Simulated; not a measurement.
# Al2H (quartet): the correlation ladder, cc-pVDZ, part 2 of 2

Gaussian basis; cc-pVDZ, core rule «outside noble gas», up to 10 orbitals frozen. Earlier steps stand in the parts before.

## Step 10: CCSDTQ on ROHF

The input, in.yaml:

```yaml
crystal:
  periodic: [false, false, false]
  atoms:
    - {symbol: Al, position_ang: [0.000000, 0.000000, 0.259056]}
    - {symbol: Al, position_ang: [0.000000, 0.000000, -2.101360]}
    - {symbol: H, position_ang: [0.000000, 0.000000, 1.842303]}
basis:
  gaussian: {orbitals: cc-pVDZ}
magnetization: {spin_polarized: false, initial_magnetization: 3}
correlation: {method: ccsdtq, electrons: outside_noble_gas}
```

Command:

```console
> dft run in.yaml --threads 2 --pin off --events-out ev --progress --plain --max-ram 16896MiB --backend cuda --devices 0, --max-vram 18GiB
```

What it wrote:

```text
Functional definition: HF
  name "HF"
  cite "Fock, Z. Phys. 61, 126 (1930) doi:10.1007/BF01340294"
  parent pbe
  exchange = exact_x
  correlation = 0
743 factors; integrals over basis functions are off by at most 1.2e-7 eV
mean field evaluation 1: about -13178.5640 eV, gradient 6.2e0 eV
mean field evaluation 2: about -13178.5671 eV, gradient 6.2e0 eV
mean field evaluation 4: about -13179.4175 eV, gradient 1.2e0 eV
mean field evaluation 8: about -13179.4884 eV, gradient 2.6e-1 eV
mean field evaluation 16: about -13179.2744 eV, gradient 2.7e0 eV
mean field evaluation 32: about -13177.4077 eV, gradient 4.7e-1 eV
mean field evaluation 64: about -13175.1359 eV, gradient 4.0e-2 eV
mean field evaluation 96: about -13177.3293 eV, gradient 1.3e0 eV
mean field evaluation 128: about -13176.5669 eV, gradient 8.4e-2 eV
mean field -13179.49578936 eV, -484.3375368758 hartree, gradient 1.1e-6 eV, S^2 3.750000; 5 other end points of the search recorded, 0 dependent functions left out
mean field evaluation 160: about -13178.6490 eV, gradient 3.5e0 eV
determinant -13179.49578936 eV, -484.3375368758 hartree, with singles and doubles -13182.58275883 eV, -484.4509809114 hartree
determinant -13177.41316796 eV, -484.2610019512 hartree, with singles and doubles -13180.25050503 eV, -484.3652721654 hartree
determinant -13176.56723162 eV, -484.2299143640 hartree, with singles and doubles -13179.93413699 eV, -484.3536458541 hartree
determinant -13176.04266815 eV, -484.2106370119 hartree, with singles and doubles -13179.19747156 eV, -484.3265738991 hartree
10 core orbitals not correlated: weight in the atoms' cores, before any rotation towards them, 1.000 or more for the frozen orbitals, at most 0.000 for the correlated occupied ones
reference -13179.49578936 eV, -484.3375368758 hartree; 5, 2 occupied and 26, 29 virtual orbitals, 743 factors
second order -2.36457782 eV of doubles, -0.02925905 eV of singles
cycle   1  -2.85876062 eV  change   -4.6e-1 eV  update   8.3e-2
cycle   2  -3.19528988 eV  change   -3.4e-1 eV  update   4.5e-2
cycle   3  -3.24491402 eV  change   -5.0e-2 eV  update   2.3e-2
cycle   4  -3.27480277 eV  change   -3.0e-2 eV  update   1.4e-2
cycle   5  -3.28512915 eV  change   -1.0e-2 eV  update   6.5e-3
cycle   6  -3.28071271 eV  change    4.4e-3 eV  update   3.6e-3
cycle   7  -3.27890114 eV  change    1.8e-3 eV  update   1.3e-3
cycle   8  -3.27981687 eV  change   -9.2e-4 eV  update   6.5e-4
cycle   9  -3.28017695 eV  change   -3.6e-4 eV  update   2.6e-4
cycle  10  -3.28000102 eV  change    1.8e-4 eV  update   1.4e-4
cycle  11  -3.28001703 eV  change   -1.6e-5 eV  update   8.1e-5
cycle  12  -3.28002089 eV  change   -3.9e-6 eV  update   3.9e-5
cycle  13  -3.28004667 eV  change   -2.6e-5 eV  update   2.2e-5
cycle  14  -3.28005539 eV  change   -8.7e-6 eV  update   8.7e-6
cycle  15  -3.28005835 eV  change   -3.0e-6 eV  update   4.3e-6
cycle  16  -3.28005750 eV  change    8.6e-7 eV  update   2.3e-6
cycle  17  -3.28005767 eV  change   -1.7e-7 eV  update   1.1e-6
cycle  18  -3.28005853 eV  change   -8.6e-7 eV  update   6.9e-7
cycle  19  -3.28005910 eV  change   -5.7e-7 eV  update   3.9e-7
cycle  20  -3.28005947 eV  change   -3.7e-7 eV  update   2.1e-7
Total energy: -13182.77584882 eV, -484.4580768379 hartree
```

Wall time 22 s (1 × H100 (card shared with other runs) with 2 threads of AMD EPYC 7R13, shared host); peak host memory 0.87 GiB.

From the report: correlation -3.2801 eV; T1 0.041; largest double amplitude 0.10.

## Step 11: CCSDTQ on UHF

Changes to in.yaml since step 10:

```diff
@@ -8,3 +8,3 @@
   gaussian: {orbitals: cc-pVDZ}
-magnetization: {spin_polarized: false, initial_magnetization: 3}
+magnetization: {spin_polarized: true, initial_magnetization: 3}
 correlation: {method: ccsdtq, electrons: outside_noble_gas}
```

Launched as before.

What it wrote:

```text
Functional definition: HF
  name "HF"
  cite "Fock, Z. Phys. 61, 126 (1930) doi:10.1007/BF01340294"
  parent pbe
  exchange = exact_x
  correlation = 0
743 factors; integrals over basis functions are off by at most 1.2e-7 eV
mean field evaluation 1: about -13178.5641 eV, gradient 5.9e0 eV
mean field evaluation 2: about -13178.5680 eV, gradient 5.9e0 eV
mean field evaluation 4: about -13179.4750 eV, gradient 1.2e0 eV
mean field evaluation 8: about -13179.5589 eV, gradient 2.1e-1 eV
mean field evaluation 16: about -13179.4707 eV, gradient 1.2e0 eV
mean field evaluation 32: about -13179.5633 eV, gradient 8.1e-2 eV
mean field evaluation 64: about -13176.6504 eV, gradient 9.0e-4 eV
mean field evaluation 96: about -13177.5676 eV, gradient 1.3e-1 eV
mean field evaluation 128: about -13176.6471 eV, gradient 2.5e-1 eV
mean field evaluation 160: about -13176.1473 eV, gradient 1.2e-2 eV
mean field -13179.56359720 eV, -484.3400287682 hartree, gradient 2.1e-6 eV, S^2 3.766381; 7 other end points of the search recorded, 0 dependent functions left out
determinant -13179.56359720 eV, -484.3400287682 hartree, with singles and doubles -13182.58614611 eV, -484.4511053917 hartree
determinant -13177.56747894 eV, -484.2666727752 hartree, with singles and doubles -13180.25506634 eV, -484.3654397902 hartree
determinant -13176.65041320 eV, -484.2329712307 hartree, with singles and doubles -13179.93899747 eV, -484.3538244734 hartree
determinant -13176.14730379 eV, -484.2144823009 hartree, with singles and doubles -13179.20317730 eV, -484.3267835809 hartree
10 core orbitals not correlated: weight in the atoms' cores, before any rotation towards them, 1.000 or more for the frozen orbitals, at most 0.000 for the correlated occupied ones
reference -13179.56359720 eV, -484.3400287682 hartree; 5, 2 occupied and 26, 29 virtual orbitals, 743 factors
second order -2.30894045 eV of doubles, -0.00000000 eV of singles
cycle   1  -2.78634739 eV  change   -4.8e-1 eV  update   8.3e-2
cycle   2  -3.13689711 eV  change   -3.5e-1 eV  update   4.4e-2
cycle   3  -3.18130737 eV  change   -4.4e-2 eV  update   2.1e-2
cycle   4  -3.20265952 eV  change   -2.1e-2 eV  update   1.2e-2
cycle   5  -3.21438298 eV  change   -1.2e-2 eV  update   6.2e-3
cycle   6  -3.21348304 eV  change    9.0e-4 eV  update   3.6e-3
cycle   7  -3.21146175 eV  change    2.0e-3 eV  update   1.4e-3
cycle   8  -3.21236076 eV  change   -9.0e-4 eV  update   6.9e-4
cycle   9  -3.21278628 eV  change   -4.3e-4 eV  update   2.5e-4
cycle  10  -3.21254940 eV  change    2.4e-4 eV  update   1.2e-4
cycle  11  -3.21254670 eV  change    2.7e-6 eV  update   6.7e-5
cycle  12  -3.21252921 eV  change    1.7e-5 eV  update   3.5e-5
cycle  13  -3.21254528 eV  change   -1.6e-5 eV  update   2.0e-5
cycle  14  -3.21255852 eV  change   -1.3e-5 eV  update   8.4e-6
cycle  15  -3.21256184 eV  change   -3.3e-6 eV  update   4.2e-6
cycle  16  -3.21256062 eV  change    1.2e-6 eV  update   2.3e-6
cycle  17  -3.21255985 eV  change    7.7e-7 eV  update   1.1e-6
cycle  18  -3.21255986 eV  change   -1.3e-8 eV  update   6.9e-7
cycle  19  -3.21256044 eV  change   -5.8e-7 eV  update   4.2e-7
cycle  20  -3.21256094 eV  change   -4.9e-7 eV  update   2.3e-7
Total energy: -13182.77615814 eV, -484.4580882050 hartree
```

Run time: 26 s. Hardware: 1 × H100 (card shared with other runs) with 2 threads of AMD EPYC 7R13, shared host; peak host memory 0.86 GiB.

From the report: ⟨S²⟩ of the determinant 3.766 (pure quartet: 3.75); correlation -3.2126 eV; T1 0.034; largest double amplitude 0.10.

## Step 12: CASSCF and MRCISD+Q, 7 electrons in 9 orbitals

The input, in.yaml:

```yaml
crystal:
  periodic: [false, false, false]
  atoms:
    - {symbol: Al, position_ang: [0.000000, 0.000000, 0.259056]}
    - {symbol: Al, position_ang: [0.000000, 0.000000, -2.101360]}
    - {symbol: H, position_ang: [0.000000, 0.000000, 1.842303]}
basis:
  gaussian: {orbitals: cc-pVDZ}
magnetization: {spin_polarized: false, initial_magnetization: 3}
correlation: {method: fic_mrcisd_q, electrons: outside_noble_gas, active_space: {window: {electrons: 7, orbitals: 9}, shells: [{species: Al, l: s, shell: 3}, {species: Al, l: p, shell: 3}, {species: H, l: s, shell: 1}]}}
```

Command:

```console
> dft run in.yaml --threads 1 --pin off --events-out ev --progress --plain --max-ram 2816MiB --backend cpu
```

What it wrote:

```text
Functional definition: HF
  name "HF"
  cite "Fock, Z. Phys. 61, 126 (1930) doi:10.1007/BF01340294"
  parent pbe
  exchange = exact_x
  correlation = 0
743 factors; integrals over basis functions are off by at most 1.2e-7 eV
mean field evaluation 1: about -13178.5640 eV, gradient 6.2e0 eV
mean field evaluation 2: about -13178.5671 eV, gradient 6.2e0 eV
mean field evaluation 4: about -13179.4173 eV, gradient 1.2e0 eV
mean field evaluation 8: about -13179.4884 eV, gradient 2.6e-1 eV
mean field evaluation 16: about -13179.3246 eV, gradient 1.4e0 eV
mean field -13179.49578936 eV, -484.3375368758 hartree, gradient 1.1e-6 eV, S^2 3.750000; 2 other end points of the search recorded, 0 dependent functions left out
reference -13179.49578936 eV, -484.3375368758 hartree; 15, 12 occupied and 26, 29 virtual orbitals, 743 factors
state -13180.95472637 eV, -484.3911518223 hartree
contracted CI cycle   1: correlation 0.00000000 eV, 0.0000000000 hartree, residual 7.89e0 eV
contracted CI cycle   2: correlation -1.63389489 eV, -0.0600445299 hartree, residual 1.78e0 eV
contracted CI cycle   3: correlation -1.71546406 eV, -0.0630421414 hartree, residual 4.09e-1 eV
contracted CI cycle   4: correlation -1.71941047 eV, -0.0631871694 hartree, residual 1.05e-1 eV
contracted CI cycle   5: correlation -1.71965566 eV, -0.0631961799 hartree, residual 3.12e-2 eV
contracted CI cycle   6: correlation -1.71967709 eV, -0.0631969676 hartree, residual 8.84e-3 eV
contracted CI cycle   7: correlation -1.71967876 eV, -0.0631970287 hartree, residual 2.28e-3 eV
contracted CI cycle   8: correlation -1.71967887 eV, -0.0631970329 hartree, residual 6.26e-4 eV
state -13180.95472637 eV, -484.3911518223 hartree; corrected -13182.77509011 eV, -484.4580489556 hartree
Total energy: -13182.77509011 eV, -484.4580489556 hartree
Checks for a lower state left out: starts, orbital_swaps
```

It took 3.9 s on 1 thread of AMD EPYC 7R13, shared host; peak memory 0.35 GiB.

From the report: 1,184 determinants; active occupations 1.97, 1.94, 1.00, 0.98, 0.98, 0.04, 0.04, 0.04, 0.01.

## Step 13: CASSCF and NEVPT2, 7 electrons in 9 orbitals

The input, in.yaml:

```yaml
crystal:
  periodic: [false, false, false]
  atoms:
    - {symbol: Al, position_ang: [0.000000, 0.000000, 0.259056]}
    - {symbol: Al, position_ang: [0.000000, 0.000000, -2.101360]}
    - {symbol: H, position_ang: [0.000000, 0.000000, 1.842303]}
basis:
  gaussian: {orbitals: cc-pVDZ}
magnetization: {spin_polarized: false, initial_magnetization: 3}
correlation: {method: sc_nevpt2, electrons: outside_noble_gas, active_space: {window: {electrons: 7, orbitals: 9}, shells: [{species: Al, l: s, shell: 3}, {species: Al, l: p, shell: 3}, {species: H, l: s, shell: 1}]}}
```

Same command.

What it wrote:

```text
Functional definition: HF
  name "HF"
  cite "Fock, Z. Phys. 61, 126 (1930) doi:10.1007/BF01340294"
  parent pbe
  exchange = exact_x
  correlation = 0
743 factors; integrals over basis functions are off by at most 1.2e-7 eV
mean field evaluation 1: about -13178.5640 eV, gradient 6.2e0 eV
mean field evaluation 2: about -13178.5671 eV, gradient 6.2e0 eV
mean field evaluation 4: about -13179.4173 eV, gradient 1.2e0 eV
mean field evaluation 8: about -13179.4884 eV, gradient 2.6e-1 eV
mean field evaluation 16: about -13179.3246 eV, gradient 1.4e0 eV
mean field -13179.49578936 eV, -484.3375368758 hartree, gradient 1.1e-6 eV, S^2 3.750000; 2 other end points of the search recorded, 0 dependent functions left out
reference -13179.49578936 eV, -484.3375368758 hartree; 15, 12 occupied and 26, 29 virtual orbitals, 743 factors
state -13180.95472637 eV, -484.3911518223 hartree
state -13180.95472637 eV, -484.3911518223 hartree; corrected -13182.20830344 eV, -484.4372199299 hartree
Total energy: -13182.20830344 eV, -484.4372199299 hartree
Checks for a lower state left out: starts, orbital_swaps
```

Wall time 3.3 s (1 thread of AMD EPYC 7R13, shared host).

From the report: 1,184 determinants; active occupations 1.97, 1.94, 1.00, 0.98, 0.98, 0.04, 0.04, 0.04, 0.01.

## Step 14: Full CI

The input, in.yaml:

```yaml
crystal:
  periodic: [false, false, false]
  atoms:
    - {symbol: Al, position_ang: [0.000000, 0.000000, 0.259056]}
    - {symbol: Al, position_ang: [0.000000, 0.000000, -2.101360]}
    - {symbol: H, position_ang: [0.000000, 0.000000, 1.842303]}
basis:
  gaussian: {orbitals: cc-pVDZ}
magnetization: {spin_polarized: false, initial_magnetization: 3}
correlation: {method: fci, electrons: outside_noble_gas}
```

Command:

```console
> dft run in.yaml --threads 2 --pin off --events-out ev --progress --plain --max-ram 16896MiB --backend cuda --devices 0, --max-vram 18GiB
```

What it wrote:

```text
Functional definition: HF
  name "HF"
  cite "Fock, Z. Phys. 61, 126 (1930) doi:10.1007/BF01340294"
  parent pbe
  exchange = exact_x
  correlation = 0
743 factors; integrals over basis functions are off by at most 1.2e-7 eV
mean field evaluation 1: about -13178.5640 eV, gradient 6.2e0 eV
mean field evaluation 2: about -13178.5671 eV, gradient 6.2e0 eV
mean field evaluation 4: about -13179.4175 eV, gradient 1.2e0 eV
mean field evaluation 8: about -13179.4884 eV, gradient 2.6e-1 eV
mean field evaluation 16: about -13179.3268 eV, gradient 1.4e0 eV
mean field -13179.49578936 eV, -484.3375368758 hartree, gradient 1.1e-6 eV, S^2 3.750000; 2 other end points of the search recorded, 0 dependent functions left out
mean field evaluation 32: about -13179.5636 eV, gradient 2.7e-2 eV
10 core orbitals not correlated: weight in the atoms' cores, before any rotation towards them, 1.000 or more for the frozen orbitals, at most 0.000 for the correlated occupied ones
reference -13179.49578936 eV, -484.3375368758 hartree; 5, 2 occupied and 26, 29 virtual orbitals, 743 factors
state -13182.77646979 eV, -484.4580996581 hartree
Total energy: -13182.77646979 eV, -484.4580996581 hartree
```

Run time: 45 s. Hardware: 1 × H100 (card shared with other runs) with 2 threads of AMD EPYC 7R13, shared host; peak host memory 1.4 GiB.

From the report: 19,779,697 determinants, symmetry A2.

## Step 15: How many determinants matter

Natural occupations of the FCI state about the gap (report; correlated orbitals 1 to 10): 1.945, 1.905, 0.992, 0.965, 0.965, 0.042, 0.041, 0.041, 0.016, 0.012. The count of effectively unpaired electrons, Σ n²(2 − n)², is 3.06; a single determinant of this spin has 3.

## Step 16: All levels against the top one

The yardstick is full CI for this spin, exact in this basis with these frozen cores. Rows without a time come out of other runs: HF, MP2 and CCSD of CCSD(T), CCSDT of CCSDT(Q), CASSCF and MRCISD of the multireference runs.

Differences are taken before rounding.

| method | energy from the lowest RHF (kJ/mol) | from FCI (kJ/mol) | time |
| --- | --- | --- | --- |
| RHF | 0.0 | +316.5 |  |
| UHF | -6.5 | +310.0 |  |
| RMP2 | -231.0 | +85.6 |  |
| UMP2 | -229.3 | +87.2 |  |
| CISD | -287.5 | +29.1 | 1.9 s |
| RCCSD | -297.9 | +18.6 |  |
| UCCSD | -298.2 | +18.3 |  |
| RCCSD(T) | -311.4 | +5.2 | 1.7 s |
| UCCSD(T) | -311.3 | +5.2 | 2.2 s |
| BCCD(T) | -311.3 | +5.2 | 1.9 s |
| RCCSDT | -315.4 | +1.1 |  |
| UCCSDT | -315.4 | +1.1 |  |
| CISDTQ | -315.8 | +0.7 | 29 s (GPU) |
| RCCSDT(Q) | -316.3 | +0.2 | 5 s |
| UCCSDT(Q) | -316.3 | +0.2 | 4.9 s |
| RCCSDTQ | -316.5 | +0.1 | 22 s (GPU) |
| UCCSDTQ | -316.5 | 0.0 | 26 s (GPU) |
| CASSCF valence | -140.8 | +175.8 |  |
| NEVPT2 valence | -261.7 | +54.8 | 3.3 s |
| MRCISD valence | -306.7 | +9.8 |  |
| MRCISD+Q valence | -316.4 | +0.1 | 3.9 s |
| FCI | -316.5 | 0 | 45 s (GPU) |

Some runs used a GPU and others CPU threads alone; cost is compared among the CPU runs only.

Among the levels timed on like hardware, those that no quicker one beats, quickest first: RCCSD(T) (1.7 s, +5.2 kJ/mol); MRCISD+Q valence (3.9 s, +0.1 kJ/mol).

With the free atoms at the same levels and basis (separate runs), the atomisation energy is 3.145 eV at FCI, 3.112 eV at RCCSD(T), 3.110 eV at UCCSD(T), 2.666 eV at RHF.

## Step 17: Results

This closing draws on all 2 parts.

```
                         quantity                                                                             value
         FCI below the RHF energy                                                                        -3.2807 eV
                    RMP2 from FCI                                                                      +85.6 kJ/mol
                    UMP2 from FCI                                                                      +87.2 kJ/mol
                   RCCSD from FCI                                                                      +18.6 kJ/mol
                RCCSD(T) from FCI                                                                       +5.2 kJ/mol
                UCCSD(T) from FCI                                                                       +5.2 kJ/mol
               RCCSDT(Q) from FCI                                                                       +0.2 kJ/mol
               UCCSDT(Q) from FCI                                                                       +0.2 kJ/mol
          NEVPT2 valence from FCI                                                                      +54.8 kJ/mol
        MRCISD+Q valence from FCI                                                                       +0.1 kJ/mol
levels within 1 kcal/mol (43 meV)  RCCSDT, UCCSDT, CISDTQ, RCCSDT(Q), UCCSDT(Q), RCCSDTQ, UCCSDTQ, MRCISD+Q valence
                    T1 diagnostic                                                                             0.037
   effectively unpaired electrons                                                                              3.06
```

What this shows: RCCSD(T) lands +5.2 kJ/mol from the yardstick (1.6 % of the correlation energy). One determinant dominates. Of the multireference levels listed MRCISD+Q valence comes nearest in total energy (+0.1 kJ/mol), which doesn't show that its space is the better one. These misses are within one basis, not against nature; the frozen cores of restricted and unrestricted runs differ, which can shift their rows.

For cost: MRCISD+Q valence gets within 0.1 kJ/mol in 3.9 s; the quickest level in the cost chart, RCCSD(T), takes 1.7 s and misses by 5.2 kJ/mol.
